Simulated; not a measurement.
Problem. HgS (zinc blende, space group No. 216) is relaxed with HSE06 in a plane-wave PAW code. What lattice parameters of the conventional cell result?

Solution. a = 5.923 Å.

Problem. Is it a metal or does it have a gap at this level?

Solution. A gap of 0.37 eV, direct.

Measured, for comparison: a (Å) 5.841 [room temperature; 295 K; as given in arXiv:0908.2634] against 5.923. The calculation is for a static lattice.

Space group F-43m (zinc blende). The HSE06 relaxation kept the symmetry of its start. The hybrid was solved on a coarse mesh, the path and, where they were found, the r²SCAN edge points; its band edges are the extreme levels among these. Spin–orbit coupling is left out wherever it is not named.

Potentials: the later of the program's two PAW sets.
